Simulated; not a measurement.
# Chalcopyrite AgGaSe₂

All values below come from PBE0+SOC (plane waves, PAW).

Settings: plane-wave cutoff 460 eV, 6×6×6 k mesh, Fermi–Dirac smearing 0.01 eV, PAW data made under PBE.

Cell: measured lattice: a = b = 5.9921 Å, c = 10.8830 Å, α = β = γ = 90.00°.

| Quantity | Result |
|---|---|
| band gap | 2.12 eV (on the SCF k mesh) (direct) |

Measured, for comparison: band gap 1.83 eV (temperature not stated, no zero-point or thermal correction, direct or pseudo-direct at Γ; as tabulated in Ghosh et al. (2024), arXiv:2401.16805). Computed (rounded) less measured: band gap +0.29 eV.

Note: cell and atoms aren't relaxed at this level (largest force component 0.32 eV/Å, pressure 1.9 GPa).

Static lattice: no zero-point or thermal effects.
